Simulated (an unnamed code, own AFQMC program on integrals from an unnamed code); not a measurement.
# CHB (singlet): AFQMC on the coupled-cluster ladder at distance B1–C2 = 1.973 Å, 6-31G

Aim: compute CHB (singlet) with auxiliary-field quantum Monte Carlo on the same integrals as coupled cluster, and set the energies side by side.

The runs use the unnamed code, Gaussian basis, and an in-house AFQMC program on its integrals; all values are calculated; 6-31G, frozen cores.

To be run: Full CI; PBE (unrestricted); r2SCAN (unrestricted); PBE0 (unrestricted); B3LYP (unrestricted); wB97M-V (unrestricted); B2PLYP (unrestricted); CCSD(T) on RHF; Full CI; CCSDT(Q) on RHF; CCSDTQ on RHF; Phaseless AFQMC, CISD trial on RHF; Phaseless AFQMC, single-determinant trial on RHF; Phaseless AFQMC, single-determinant trial on RHF; UHF; CCSD(T) on UHF; Full CI in the symmetry of the determinant; CCSDT(Q) on UHF; CCSDTQ on UHF; Phaseless AFQMC, CISD trial on UHF; Phaseless AFQMC, single-determinant trial on UHF; Phaseless AFQMC, single-determinant trial on UHF.

10 further runs of the same task are left out: 4 for a known fault of the program, 6 that didn't finish.

### 1 What is computed

The geometry derives from a PBE0/def2-TZVP stationary point (not a proven minimum). One bond is set to the value named and the two fragments are kept rigid.

3 atoms, charge 0, spin multiplicity 1.

Atoms are counted from 1 here; the program's logs count them from 0.

Bond lengths: B1–H3 1.177 Å.

As a file:

```xyz
3
charge 0, multiplicity 1
B     0.00000    0.00000    0.26529
C     0.00000    0.00000   -1.70771
H     0.00000    0.00000    1.44242
```

### 2 Full CI

File in.yaml:

```yaml
crystal:
  periodic: [false, false, false]
  atoms:
    - {symbol: B, position_ang: [0.000000, 0.000000, 0.265288]}
    - {symbol: C, position_ang: [0.000000, 0.000000, -1.707712]}
    - {symbol: H, position_ang: [0.000000, 0.000000, 1.442424]}
basis:
  gaussian: {orbitals: 6-31G}
correlation: {method: fci, electrons: outside_noble_gas}
```

Launch:

```
> dft run in.yaml --threads 1 --pin off --events-out ev --progress --plain --max-ram 1382MiB
```

Standard output (excerpt; [...] marks lines left out):

```text
Functional definition: HF
  name "HF"
  cite "Fock, Z. Phys. 61, 126 (1930) doi:10.1007/BF01340294"
  parent pbe
[...]
444 factors; integrals over basis functions are off by at most 8.6e-8 eV
[...]
mean field -1708.19328302 eV, -62.7749452961 hartree, gradient 1.9e-6 eV, S^2 0.000000; 7 other end points of the search recorded, 0 dependent functions left out; unrestricted orbitals would lower it
[...]
unrestricted determinant -1709.57995637 eV, -62.8259046017 hartree, S^2 1.1296
2 core orbitals not correlated: weight in the atoms' cores, before any rotation towards them, 1.000 or more for the frozen orbitals, at most 0.000 for the correlated occupied ones
reference -1708.19328302 eV, -62.7749452961 hartree; 4, 4 occupied and 14, 14 virtual orbitals, 444 factors
state -1713.20389656 eV, -62.9590819474 hartree
Total energy: -1713.20389656 eV, -62.9590819474 hartree
```

Wall time 51 s (1 thread of Intel Xeon at 2.50GHz (Skylake/Cascade Lake), shared host); peak memory 0.31 GiB.

From the report: 2,341,648 determinants, symmetry A1.

### 3 PBE (unrestricted)

Edit in.yaml of step 2 so:

```diff
@@ -8,2 +8,4 @@
   gaussian: {orbitals: 6-31G}
-correlation: {method: fci, electrons: outside_noble_gas}
+magnetization: {spin_polarized: true, initial_magnetization: 0}
+hamiltonian: {xc: {name: PBE}}
+output: {orbitals: {seedname: orbitals}}
```

Launched as before.

Standard output (excerpt; [...] marks lines left out):

```text
Functional definition: PBE
  name "PBE"
  cite "Perdew, Burke & Ernzerhof, Phys. Rev. Lett. 77, 3865 (1996) doi:10.1103/PhysRevLett.77.3865"
  parent pbe
[...]
285 factors; integrals over basis functions are off by at most 2.5e-4 eV
[...]
mean field -1717.94990934 eV, -63.1334946999 hartree, gradient 1.2e-5 eV, S^2 1.000000; 10 other end points of the search recorded, 0 dependent functions left out
reference -1717.94993204 eV, -63.1334955341 hartree; 6, 6 occupied and 14, 14 virtual orbitals, 285 factors
Total energy: -1717.94993204 eV, -63.1334955341 hartree
```

It took 4 s on 1 thread of Intel Xeon at 2.50GHz (Skylake/Cascade Lake), shared host.

From the report: ⟨S²⟩ of the determinant 1.000 (pure singlet: 0.00). The determinant is far from a pure spin state, so its energy mixes those of several spin states (harmless only where they are near-degenerate, as at dissociation).

### 4 r2SCAN (unrestricted)

Edit in.yaml of step 3 so:

```diff
@@ -9,3 +9,2 @@
 magnetization: {spin_polarized: true, initial_magnetization: 0}
-hamiltonian: {xc: {name: PBE}}
-output: {orbitals: {seedname: orbitals}}
+hamiltonian: {xc: {name: r2SCAN}}
```

Same command.

Standard output (excerpt; [...] marks lines left out):

```text
Functional definition: r2SCAN
  name "r2SCAN"
  cite "Furness, Kaplan, Ning, Perdew & Sun, J. Phys. Chem. Lett. 11, 8208 (2020) doi:10.1021/acs.jpclett.0c02405"
  cite "Furness, Kaplan, Ning, Perdew & Sun, J. Phys. Chem. Lett. 11, 9248 (2020) doi:10.1021/acs.jpclett.0c03077"
  parent r2scan
[...]
285 factors; integrals over basis functions are off by at most 2.5e-4 eV
[...]
mean field -1719.27395549 eV, -63.1821524986 hartree, gradient 9.0e-6 eV, S^2 1.000000; 12 other end points of the search recorded, 0 dependent functions left out
reference -1719.27396114 eV, -63.1821527060 hartree; 6, 6 occupied and 14, 14 virtual orbitals, 285 factors
Total energy: -1719.27396114 eV, -63.1821527060 hartree
```

It took 7 s on 1 thread of Intel Xeon at 2.50GHz (Skylake/Cascade Lake), shared host.

From the report: ⟨S²⟩ of the determinant 1.000 (pure singlet: 0.00). The determinant is far from a pure spin state, so its energy mixes those of several spin states (harmless only where they are near-degenerate, as at dissociation).

### 5 PBE0 (unrestricted)

Edit in.yaml of step 4 so:

```diff
@@ -9,2 +9,3 @@
 magnetization: {spin_polarized: true, initial_magnetization: 0}
-hamiltonian: {xc: {name: r2SCAN}}
+hamiltonian: {xc: {name: PBE0}}
+output: {orbitals: {seedname: orbitals}}
```

Same command.

Standard output (excerpt; [...] marks lines left out):

```text
Functional definition: PBE0
  name "PBE0"
  cite "Adamo & Barone, J. Chem. Phys. 110, 6158 (1999) doi:10.1063/1.478522"
  cite "Perdew, Burke & Ernzerhof, Phys. Rev. Lett. 77, 3865 (1996) doi:10.1103/PhysRevLett.77.3865"
  parent pbe
[...]
285 factors; integrals over basis functions are off by at most 2.5e-4 eV
[...]
mean field -1717.86230858 eV, -63.1302754314 hartree, gradient 7.6e-6 eV, S^2 1.000000; 11 other end points of the search recorded, 0 dependent functions left out
reference -1717.86232578 eV, -63.1302760635 hartree; 6, 6 occupied and 14, 14 virtual orbitals, 285 factors
Total energy: -1717.86232578 eV, -63.1302760635 hartree
```

Run time: 4.1 s. Hardware: 1 thread of Intel Xeon at 2.50GHz (Skylake/Cascade Lake), shared host.

From the report: ⟨S²⟩ of the determinant 1.000 (pure singlet: 0.00). The determinant is far from a pure spin state, so its energy mixes those of several spin states (harmless only where they are near-degenerate, as at dissociation).

### 6 B3LYP (unrestricted)

Edit in.yaml of step 5 so:

```diff
@@ -9,3 +9,2 @@
 magnetization: {spin_polarized: true, initial_magnetization: 0}
-hamiltonian: {xc: {name: PBE0}}
-output: {orbitals: {seedname: orbitals}}
+hamiltonian: {xc: {name: B3LYP}}
```

Same command.

Standard output (excerpt; [...] marks lines left out):

```text
Functional definition: B3LYP
  name "B3LYP"
  cite "Stephens, Devlin, Chabalowski & Frisch, J. Phys. Chem. 98, 11623 (1994) doi:10.1021/j100096a001"
  cite "Becke, Phys. Rev. A 38, 3098 (1988) doi:10.1103/PhysRevA.38.3098"
  cite "Lee, Yang & Parr, Phys. Rev. B 37, 785 (1988) doi:10.1103/PhysRevB.37.785"
  cite "Vosko, Wilk & Nusair, Can. J. Phys. 58, 1200 (1980) doi:10.1139/p80-159"
[...]
285 factors; integrals over basis functions are off by at most 2.5e-4 eV
[...]
mean field -1720.56539032 eV, -63.2296118532 hartree, gradient 2.2e-5 eV, S^2 1.000000; 7 other end points of the search recorded, 0 dependent functions left out
reference -1720.56556869 eV, -63.2296184082 hartree; 6, 6 occupied and 14, 14 virtual orbitals, 285 factors
Total energy: -1720.56556869 eV, -63.2296184082 hartree
```

Wall time 2.7 s (1 thread of Intel Xeon at 2.50GHz (Skylake/Cascade Lake), shared host).

From the report: ⟨S²⟩ of the determinant 1.000 (pure singlet: 0.00). The determinant is far from a pure spin state, so its energy mixes those of several spin states (harmless only where they are near-degenerate, as at dissociation).

### 7 wB97M-V (unrestricted)

Edit in.yaml of step 6 so:

```diff
@@ -9,2 +9,3 @@
 magnetization: {spin_polarized: true, initial_magnetization: 0}
-hamiltonian: {xc: {name: B3LYP}}
+hamiltonian: {xc: {name: wB97M-V}}
+output: {orbitals: {seedname: orbitals}}
```

Same command.

Standard output (excerpt; [...] marks lines left out):

```text
Functional definition: wB97M-V
  name "wB97M-V"
  cite "Mardirossian & Head-Gordon, J. Chem. Phys. 144, 214110 (2016) doi:10.1063/1.4952647"
  cite "Becke, J. Chem. Phys. 107, 8554 (1997) doi:10.1063/1.475007"
  cite "Vydrov & Van Voorhis, J. Chem. Phys. 133, 244103 (2010) doi:10.1063/1.3521275"
  # Of w^i u^j: cxij and so on, Table III.
[...]
  gx(w, u) = 1 - cx + cx01*u + cx10*w
[...]
285 factors; integrals over basis functions are off by at most 2.5e-4 eV
91 factors; integrals over basis functions are off by at most 9.1e-6 eV
[...]
mean field -1719.22653011 eV, -63.1804096478 hartree, gradient 1.9e-5 eV, S^2 1.000000; 8 other end points of the search recorded, 0 dependent functions left out
reference -1719.22655282 eV, -63.1804104826 hartree; 6, 6 occupied and 14, 14 virtual orbitals, 285 factors
Total energy: -1719.22655282 eV, -63.1804104826 hartree
```

Wall time 9.5 s (1 thread of Intel Xeon at 2.50GHz (Skylake/Cascade Lake), shared host).

From the report: ⟨S²⟩ of the determinant 1.000 (pure singlet: 0.00). The determinant is far from a pure spin state, so its energy mixes those of several spin states (harmless only where they are near-degenerate, as at dissociation).

### 8 B2PLYP (unrestricted)

Edit in.yaml of step 7 so:

```diff
@@ -9,3 +9,3 @@
 magnetization: {spin_polarized: true, initial_magnetization: 0}
-hamiltonian: {xc: {name: wB97M-V}}
-output: {orbitals: {seedname: orbitals}}
+hamiltonian: {xc: {name: B2PLYP}}
+correlation: {electrons: outside_noble_gas}
```

Same command.

Standard output (excerpt; [...] marks lines left out):

```text
Functional definition: B2PLYP
  name "B2PLYP"
  cite "Grimme, J. Chem. Phys. 124, 034108 (2006) doi:10.1063/1.2148954"
  cite "Becke, Phys. Rev. A 38, 3098 (1988) doi:10.1103/PhysRevA.38.3098"
  cite "Lee, Yang & Parr, Phys. Rev. B 37, 785 (1988) doi:10.1103/PhysRevB.37.785"
[...]
285 factors; integrals over basis functions are off by at most 2.5e-4 eV
[...]
mean field -1716.59464955 eV, -63.0836898213 hartree, gradient 5.6e-6 eV, S^2 1.008768; 13 other end points of the search recorded, 0 dependent functions left out
2 core orbitals not correlated: weight in the atoms' cores, before any rotation towards them, 1.000 or more for the frozen orbitals, at most 0.000 for the correlated occupied ones
reference -1716.59476083 eV, -63.0836939108 hartree; 4, 4 occupied and 14, 14 virtual orbitals, 285 factors
second order -4.24215645 eV of doubles, -0.00000000 eV of singles
Total energy: -1717.74014307 eV, -63.1257859318 hartree
```

Wall time 4.2 s (1 thread of Intel Xeon at 2.50GHz (Skylake/Cascade Lake), shared host).

From the report: ⟨S²⟩ of the determinant 1.009 (pure singlet: 0.00). The determinant is far from a pure spin state, so its energy mixes those of several spin states (harmless only where they are near-degenerate, as at dissociation).

### 9 CCSD(T) on RHF

Edit in.yaml of step 8 so:

```diff
@@ -8,4 +8,3 @@
   gaussian: {orbitals: 6-31G}
-magnetization: {spin_polarized: true, initial_magnetization: 0}
-hamiltonian: {xc: {name: B2PLYP}}
-correlation: {electrons: outside_noble_gas}
+magnetization: {spin_polarized: false}
+correlation: {method: ccsd_t, electrons: outside_noble_gas, hamiltonian_folder: ham}
```

Launched as before.

Standard output (excerpt; [...] marks lines left out):

```text
Functional definition: HF
  name "HF"
  cite "Fock, Z. Phys. 61, 126 (1930) doi:10.1007/BF01340294"
  parent pbe
[...]
285 factors; integrals over basis functions are off by at most 2.5e-4 eV
[...]
mean field -1708.19326861 eV, -62.7749447665 hartree, gradient 1.9e-6 eV, S^2 0.000000; 7 other end points of the search recorded, 0 dependent functions left out; unrestricted orbitals would lower it
[...]
reference -1708.19326861 eV, -62.7749447665 hartree; 4, 4 occupied and 14, 14 virtual orbitals, 285 factors
second order -3.57791820 eV of doubles, -0.00000000 eV of singles
cycle   1  -4.62619341 eV  change    1.5e-4 eV  update   2.4e-3
[...]
cycle  10  -4.62631120 eV  change    1.8e-6 eV  update   8.6e-6
perturbative correction -0.27590168 eV, -0.0101391996 hartree
Total energy: -1713.09548149 eV, -62.9550977670 hartree
```

Wall time 1.8 s (1 thread of Intel Xeon at 2.50GHz (Skylake/Cascade Lake), shared host).

From the report: correlation -4.9022 eV; T1 0.071; largest double amplitude 0.28.

This run also writes the integrals to the folder ham.

### 10 Full CI

File in.yaml:

```yaml
hamiltonian:
  integrals:
    folder: ../ham
correlation: {method: fci}
```

The command is unchanged.

Standard output:

```text
Functional definition: HF
  name "HF"
  cite "Fock, Z. Phys. 61, 126 (1930) doi:10.1007/BF01340294"
  parent pbe
  exchange = exact_x
  correlation = 0
reference -1708.19326861 eV, -62.7749447665 hartree; 4, 4 occupied and 14, 14 virtual orbitals, 285 factors
state -1713.20387588 eV, -62.9590811872 hartree
Total energy: -1713.20387588 eV, -62.9590811872 hartree
```

Run time: 56 s. Hardware: 1 thread of Intel Xeon at 2.50GHz (Skylake/Cascade Lake), shared host; peak memory 0.3 GiB.

From the report: 2,341,648 determinants.

### 11 CCSDT(Q) on RHF

File in.yaml:

```yaml
crystal:
  periodic: [false, false, false]
  atoms:
    - {symbol: B, position_ang: [0.000000, 0.000000, 0.265288]}
    - {symbol: C, position_ang: [0.000000, 0.000000, -1.707712]}
    - {symbol: H, position_ang: [0.000000, 0.000000, 1.442424]}
basis:
  gaussian: {orbitals: 6-31G}
magnetization: {spin_polarized: false}
correlation: {method: ccsdt_q, electrons: outside_noble_gas}
```

Same command.

Standard output (excerpt; [...] marks lines left out):

```text
Functional definition: HF
  name "HF"
  cite "Fock, Z. Phys. 61, 126 (1930) doi:10.1007/BF01340294"
  parent pbe
[...]
444 factors; integrals over basis functions are off by at most 8.6e-8 eV
[...]
mean field -1708.19328302 eV, -62.7749452961 hartree, gradient 1.9e-6 eV, S^2 0.000000; 7 other end points of the search recorded, 0 dependent functions left out; unrestricted orbitals would lower it
[...]
reference -1708.19328302 eV, -62.7749452961 hartree; 4, 4 occupied and 14, 14 virtual orbitals, 444 factors
second order -3.57795049 eV of doubles, -0.00000000 eV of singles
cycle   1  -3.94867479 eV  change   -3.7e-1 eV  update   1.5e-1
[...]
cycle  34  -4.91112971 eV  change   -3.7e-7 eV  update   1.7e-7
perturbative correction -0.05499770 eV, -0.0020211282 hartree
Total energy: -1713.15941043 eV, -62.9574471121 hartree
```

Wall time 6 s (1 thread of Intel Xeon at 2.50GHz (Skylake/Cascade Lake), shared host).

From the report: correlation -4.9661 eV; T1 0.067; largest double amplitude 0.31.

### 12 CCSDTQ on RHF

Edit in.yaml of step 11 so:

```diff
@@ -9,2 +9,2 @@
 magnetization: {spin_polarized: false}
-correlation: {method: ccsdt_q, electrons: outside_noble_gas}
+correlation: {method: ccsdtq, electrons: outside_noble_gas}
```

Same command.

Standard output (excerpt; [...] marks lines left out):

```text
Functional definition: HF
  name "HF"
  cite "Fock, Z. Phys. 61, 126 (1930) doi:10.1007/BF01340294"
  parent pbe
[...]
444 factors; integrals over basis functions are off by at most 8.6e-8 eV
[...]
mean field -1708.19328302 eV, -62.7749452961 hartree, gradient 1.9e-6 eV, S^2 0.000000; 7 other end points of the search recorded, 0 dependent functions left out; unrestricted orbitals would lower it
[...]
reference -1708.19328302 eV, -62.7749452961 hartree; 4, 4 occupied and 14, 14 virtual orbitals, 444 factors
second order -3.57795049 eV of doubles, -0.00000000 eV of singles
cycle   1  -3.94867457 eV  change   -3.7e-1 eV  update   1.5e-1
[...]
cycle  48  -4.99992603 eV  change    9.0e-7 eV  update   5.3e-7
WARN: these amplitudes may be one of several solutions (largest doubles amplitude 0.81, level shift 0.00 eV)
Total energy: -1713.19320905 eV, -62.9586891885 hartree
```

Run time: 30 s. Hardware: 1 thread of Intel Xeon at 2.50GHz (Skylake/Cascade Lake), shared host.

From the report: correlation -4.9999 eV; T1 0.064; largest double amplitude 0.81. The report flags that the cluster equations may have other roots.

### 13 Phaseless AFQMC, CISD trial on RHF

It reads the integrals that the CCSD(T) run on this determinant wrote.

Launch:

```
> afqmc ham --method phaseless --trial cisd --walkers 160 --populations 1 --least-time 40 --time-step 0.005 --steps-per-block 50 --equilibration-blocks 40 --max-blocks 300 --target-error 0.00068 --factor-cut 1e-05 --seed 3333 --release-times 0.24,0.51,0.99,1.62,2.4 --release-step 0.03 --release-every 4 --taylor-order 6
```

Standard output:

```text
orbitals 18  electrons 4 4  factors 104 of 285
reference energy -62.77494477 Eh
CCSD correlation -0.17001389 Eh in 15 cycles, weight of the determinant in the CISD state 0.7822
energy of the start -62.944959 Eh
 block  time / (1/Eh)  mean weight  energy / Eh
     1     0.250  1.0005  -62.943137
     2     0.500  1.0000  -62.944404
     3     0.750  1.0005  -62.946511
     4     1.000  1.0001  -62.946573
     5     1.250  0.9998  -62.947540
     6     1.500  0.9989  -62.948435
     7     1.750  0.9994  -62.949532
     8     2.000  0.9999  -62.951126
     9     2.250  1.0012  -62.949968
    10     2.500  1.0007  -62.953101
    13     3.250  1.0006  -62.954540
    19     4.750  1.0003  -62.957976
    25     6.250  0.9997  -62.958391
    31     7.750  1.0006  -62.951311
    37     9.250  0.9994  -62.948010
    43    10.750  0.9996  -62.956202
    49    12.250  1.0003  -62.947051
    55    13.750  0.9997  -62.961144
    61    15.250  0.9997  -62.956630
    67    16.750  1.0002  -62.946599
    73    18.250  0.9996  -62.960720
    79    19.750  1.0004  -62.950764
    85    21.250  0.9991  -62.954702
    91    22.750  1.0003  -62.957332
    97    24.250  1.0005  -62.951782
   103    25.750  0.9996  -62.957220
   109    27.250  1.0007  -62.951676
   115    28.750  1.0006  -62.946177
   121    30.250  1.0004  -62.949649
   127    31.750  0.9995  -62.955120
   133    33.250  0.9996  -62.948759
   139    34.750  0.9998  -62.944231
   145    36.250  0.9986  -62.950650
   151    37.750  1.0003  -62.951093
   157    39.250  1.0000  -62.945548
   163    40.750  0.9997  -62.951704
   169    42.250  1.0007  -62.956385
   175    43.750  0.9992  -62.948884
   181    45.250  0.9994  -62.953190
   187    46.750  0.9996  -62.953514
   193    48.250  0.9990  -62.970204
   199    49.750  0.9995  -62.957642
   205    51.250  0.9994  -62.946425
   211    52.750  0.9997  -62.944180
   217    54.250  1.0009  -62.957773
   223    55.750  0.9997  -62.959081
   229    57.250  0.9997  -62.958901
   235    58.750  1.0000  -62.949404
   241    60.250  0.9997  -62.950669
   247    61.750  0.9996  -62.965732
   253    63.250  0.9989  -62.953876
   259    64.750  1.0004  -62.952446
   265    66.250  0.9990  -62.956611
blocks merged  error / Eh  count
     1  0.000367  230
     2  0.000467  115
     4  0.000584  57
     8  0.000678  28
    16  0.000590  14
released: time / (1/Eh)  energy / Eh  error  mean overlap
  0.24  -62.954417  0.000826  1.0008
  0.51  -62.955558  0.000684  0.9922
  0.99  -62.956623  0.000657  0.9976
  1.62  -62.956673  0.000654  0.9953
  2.40  -62.958099  0.000977  0.9675
energy -62.953948 +/- 0.000678 Eh
```

Hardware: 1 thread of Intel Xeon at 2.50GHz (Skylake/Cascade Lake), shared host.

Energy -1713.0642 ± 0.0184 eV. Caveats: constraint bias not in the error.

### 14 Phaseless AFQMC, single-determinant trial on RHF

It reads the integrals that the CCSD(T) run on this determinant wrote.

Launch:

```
> afqmc ham --method phaseless --trial hf --walkers 320 --populations 1 --least-time 40 --time-step 0.005 --steps-per-block 20 --equilibration-blocks 160 --max-blocks 600 --target-error 0.00204 --factor-cut 1e-05 --seed 6932 --taylor-order 6
```

Standard output:

```text
orbitals 18  electrons 4 4  factors 104 of 285
reference energy -62.77494477 Eh
CCSD correlation -0.17001389 Eh in 15 cycles, weight of the determinant in the CISD state 0.7822
energy of the start -62.774945 Eh
 block  time / (1/Eh)  mean weight  energy / Eh
     1     0.100  1.0002  -62.797572
     2     0.200  1.0008  -62.816345
     3     0.300  1.0014  -62.828435
     4     0.400  1.0004  -62.842876
     5     0.500  1.0006  -62.848790
     6     0.600  1.0010  -62.858554
     7     0.700  1.0000  -62.864395
     8     0.800  1.0010  -62.879513
     9     0.900  1.0004  -62.887592
    10     1.000  1.0002  -62.884752
    17     1.700  1.0007  -62.923689
    33     3.300  1.0003  -62.930729
    49     4.900  1.0016  -62.984245
    65     6.500  1.0004  -62.984778
    81     8.100  1.0009  -62.930050
    97     9.700  0.9992  -62.931709
   113    11.300  1.0001  -62.961664
   129    12.900  0.9998  -62.952652
   145    14.500  0.9997  -62.936501
   161    16.100  1.0005  -62.966022
   177    17.700  1.0004  -62.959368
   193    19.300  0.9999  -62.939582
   209    20.900  1.0008  -62.970118
   225    22.500  0.9995  -62.941740
   241    24.100  1.0009  -62.968254
   257    25.700  0.9994  -62.965615
   273    27.300  0.9999  -62.933717
   289    28.900  1.0000  -62.929185
   305    30.500  1.0001  -62.937196
   321    32.100  0.9997  -62.938994
   337    33.700  0.9996  -62.943098
   353    35.300  1.0014  -62.962005
   369    36.900  0.9998  -62.944175
   385    38.500  0.9996  -62.948903
   401    40.100  1.0004  -62.941727
   417    41.700  0.9997  -62.943803
   433    43.300  0.9995  -62.962973
   449    44.900  0.9994  -62.932542
   465    46.500  1.0007  -62.951195
   481    48.100  1.0007  -62.961419
   497    49.700  1.0001  -62.976128
   513    51.300  0.9997  -62.958362
   529    52.900  1.0002  -62.958455
   545    54.500  1.0014  -62.938152
   561    56.100  1.0003  -62.960212
   577    57.700  0.9985  -62.924980
   593    59.300  1.0009  -62.947535
   609    60.900  0.9997  -62.937221
   625    62.500  0.9994  -62.954706
   641    64.100  0.9994  -62.939596
blocks merged  error / Eh  count
     1  0.000863  490
     2  0.001135  245
     4  0.001460  122
     8  0.001832  61
    16  0.001977  30
    32  0.002607  15
energy -62.948533 +/- 0.001977 Eh
```

Energy -1712.9169 ± 0.0538 eV. Caveats: constraint bias not in the error. The error still grows with block length (0.0499 to 0.0709 eV), so the bar may be too small.

(Continued in part 2 of 3.)
